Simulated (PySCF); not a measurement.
**C₂H₂: geometry, electronic excitations**

Wanted: the electronic excitations of C₂H₂ (`C#C`), by calculation.

The runs use PySCF 2.14.0, with density-fitted response routines of our own; the level of theory stands in each step. All values are computed, except where a source is named. Atoms are numbered from 0 throughout.

**Measured values to compare with.**

NIST CCCBDB Release 22 (SRD 101), experimental dipoles reports, for the gas: dipole moment 0 D.

From NIST CCCBDB Release 22 (SRD 101), experimental polarizabilities, for the gas: polarisability 3.487 Å³.

From Loos, Scemama, Blondel, Garniron, Caffarel, Jacquemin (2018), arXiv:1807.02045, literature column, for the gas: excitation to 3Sigma u^+(pi->pi*) 5.2 eV; excitation to 3Delta u(pi->pi*) 6 eV; excitation to 1Delta u(pi->pi*) 7.2 eV.

From Analytical gradients for NEO-TDDFT (2021), arXiv:2105.05191, experiment column, for the gas: excitation to 1A(S1) 5.23 eV.

How close the calculation comes is told below.

## 1. The molecule as given

4 atoms, charge 0, multiplicity 1; geometry from: MMFF94s.

Bonds of the start (Å): C0–C1 1.20, C0–H2 1.07, C1–H3 1.07.

## 2. Relaxing the molecule at PBE0-D3(BJ)/def2-SVP

The job: settings as JSON, then the geometry in Å.

```
{"job": {"xc": "PBE0", "basis": "def2-SVP", "d3": "d3bj", "grid": 1, "kind": "geom"}, "charge": 0, "multiplicity": 1}
C     -0.561291     0.080260    -0.196703
C      0.561291    -0.080260     0.196703
H     -1.558084     0.222793    -0.546026
H      1.558084    -0.222793     0.546026
```

The run is started by

```sh
$ OMP_NUM_THREADS=1 python probes_run.py task.json out
```

One launch serves the whole session: the jobs run in the order shown.

The log of the run:

```text
step   0  E = -77.16932366  max force = 0.009967
step   1  E = -77.16957624  max force = 0.001911
step   2  E = -77.16958330  max force = 0.000136
optimisation converged
```

It took 0.96 s on 1 thread of Arm Neoverse V2, shared host; peak memory 0.24 GiB.

The steps of the relaxation:

| step | energy from step 0 (eV) | largest force component (eV/Å) |
| --- | --- | --- |
| 0 | 0.0000 | 0.5125 |
| 1 | -0.0069 | 0.0983 |
| 2 | -0.0071 | 0.0070 |

Distances of close pairs at the start and the end, largest changes first:

| bond | before (Å) | after (Å) | change (Å) |
| --- | --- | --- | --- |
| C1–H3 | 1.066 | 1.075 | +0.009 |
| C0–H2 | 1.066 | 1.075 | +0.009 |
| C0–C1 | 1.200 | 1.208 | +0.008 |

The end geometry stands in the next job.

| at the end point | value |
| --- | --- |
| point group (found at 0.08 Å tolerance) | D∞h |
| rotational constants (GHz, main isotopes) | 34.986, 34.986 |
| dipole moment (D) | 0.00 |

## 3. Excited states and response: PBE0/6-31+G*

The job: settings as JSON, then the geometry in Å.

```
{"job": {"kind": "uv", "xc": "PBE0", "basis": "6-31+G*"}, "charge": 0, "multiplicity": 1}
C     -0.565192     0.080299    -0.198008
C      0.565192    -0.080299     0.198008
H     -1.570547     0.223347    -0.550274
H      1.570547    -0.223347     0.550274
```

With the program's defaults for keys left out, this is: TDDFT PBE0/6-31+G*, vertical, gas phase, core orbitals frozen in the response.

The log of the run:

```text
coarse grid: 3416 points
cycle   1  E = -77.2190108629  dE =  1.077e-01  |g| = 2.867e-01  |ddm| = 2.001e+00
cycle   2  E = -77.2252833422  dE = -6.272e-03  |g| = 2.403e-01  |ddm| = 6.177e-01
cycle   3  E = -77.2421497297  dE = -1.687e-02  |g| = 1.270e-02  |ddm| = 2.245e-01
cycle   4  E = -77.2422001409  dE = -5.041e-05  |g| = 1.123e-03  |ddm| = 1.883e-02
cycle   5  E = -77.2422004824  dE = -3.415e-07  |g| = 4.650e-05  |ddm| = 2.105e-03
final grid: 33160 points
cycle   6  E = -77.2258171702  dE = -8.005e-06  |g| = 3.147e-03  |ddm| = 2.463e-02
cycle   7  E = -77.2258180089  dE = -8.387e-07  |g| = 2.794e-03  |ddm| = 5.416e-03
cycle   8  E = -77.2258203588  dE = -2.350e-06  |g| = 6.592e-05  |ddm| = 2.477e-03
cycle   9  E = -77.2258203597  dE = -9.411e-10  |g| = 8.362e-06  |ddm| = 1.271e-04
converged SCF energy = -77.2258203597

Static polarisability (au): isotropic 18.818, principal 12.668 12.668 31.119

Singlet excitations
state   eV       nm        f      main configurations
  1   6.6959    185.2   0.00000   H->L 0.32, H-1->L+1 0.32, H-1->L 0.17
  2   6.9666    178.0   0.00000   H-1->L 0.32, H->L+1 0.32, H->L 0.17
  3   6.9666    178.0   0.00000   H-1->L+1 0.32, H->L 0.32, H-1->L 0.17
  4   7.9884    155.2   0.09319   H-1->L+3 0.99
  5   7.9884    155.2   0.09318   H->L+3 0.99
  6   7.9952    155.1   0.00000   H->L+2 0.98
  7   7.9952    155.1   0.00000   H-1->L+2 0.98
  8   9.0543    136.9   0.00000   H->L+4 0.50, H-1->L+5 0.50
  9   9.0544    136.9   0.00000   H-1->L+4 0.50, H->L+5 0.50
 10   9.1369    135.7   0.00000   H-1->L+5 0.43, H->L+4 0.43

Triplet excitations (Tamm-Dancoff, eV): 5.2545 5.8574 5.8574 6.7171
```

Wall time 0.63 s (1 thread of Arm Neoverse V2, shared host); peak memory 0.25 GiB.

The orbitals next to the gap, with their largest atomic shares:

| orbital | eV | atoms |
| --- | --- | --- |
| HOMO−3 | -15.99 | C0 34 %, C1 34 %, H2 16 % |
| HOMO−2 | -13.91 | C1 33 %, C0 33 %, H3 17 % |
| HOMO−1 | -8.32 | C0 50 %, C1 50 % |
| HOMO | -8.32 | C0 50 %, C1 50 % |
| LUMO | 0.67 | C1 50 %, C0 50 % |
| LUMO+1 | 0.67 | C1 50 %, C0 50 % |
| LUMO+2 | 0.87 | C1 47 %, C0 47 % |

With each of the 10 states as a Gaussian band of 0.4 eV half-width at 1/e, the curve within the window shown has maxima at 155 nm (ε 7,500) L/(mol cm). Beyond the last state computed it falls off for lack of states. The curve at chosen wavelengths:

```tsv
nm	ε (L/mol/cm)
131	0
134	1
137	9
140	88
143	501
145	1222
148	3247
151	5851
154	7461
157	6992
160	4980
163	2779
166	1248
168	656
171	216
174	61
177	15
180	3
183	1
186	0
189	0
191	0
194	0
197	0
200	0
203	0
```

Ground-state properties from the same run:

| property | computed | measured |
| --- | --- | --- |
| dipole moment (D) | 0.00 | 0.00 |
| polarisability (Å³) | 2.79 | 3.49 |
| HOMO–LUMO gap (eV) | 8.99 | – |
| −ε(HOMO) (eV) | 8.32 | – |

Measured: gas; NIST CCCBDB Release 22 (SRD 101), experimental dipoles; gas; NIST CCCBDB Release 22 (SRD 101), experimental polarizabilities.

Measured excitation energies, for comparison:

| state | eV | kind |
| --- | --- | --- |
| 3Sigma_u^+(pi->pi*) | 5.20 | band maximum or as reported |
| 1A(S1) | 5.23 | 0-0 transition |
| 3Delta_u(pi->pi*) | 6.00 | band maximum or as reported |
| 1Delta_u(pi->pi*) | 7.20 | band maximum or as reported |

Sources: gas; Loos, Scemama, Blondel, Garniron, Caffarel, Jacquemin (2018), arXiv:1807.02045, literature column; gas; Analytical gradients for NEO-TDDFT (2021), arXiv:2105.05191, experiment column.

## 4. What came out

```
                                quantity                        value
                             point group                          D∞h
    rotational constants (main isotopes)             34.99, 34.99 GHz
           lowest singlet (PBE0/6-31+G*)  6.70 eV (185 nm), f = 0.000
brightest single state of those computed  state 4, 7.99 eV, f = 0.093
                          lowest triplet                      5.25 eV
```

Relaxing lowered the energy by 0.007 eV in 2 steps; the close pair that moved most is C1–H3, from 1.066 to 1.075 Å. No frequency check was run at this level, so the end point may be a saddle. The lowest computed singlet (6.70 eV) lies 1.47 eV from the lowest measured one (5.23 eV): they may be different states (doubly excited ones can't be computed here), or differ by the method's error or as vertical against adiabatic energies. The lowest computed triplet (5.25 eV, vertical) stands against 5.20 eV for the lowest triplet in the measured list; the two are paired by order alone, not by symmetry. The lowest singlet, at 6.70 eV, is HOMO→LUMO 0.32, HOMO−1→LUMO+1 0.32 and is dark; of the 10 states computed, the strongest absorption comes from states 4 to 5 together at 7.99 eV. The lowest triplet lies 1.44 eV below the lowest singlet (triplets in Tamm-Dancoff, singlets in full TDDFT). The dipole moment, 0.00 D, compares with 0.00 D measured. The polarisability is 20 % below the measured 3.49 Å³.
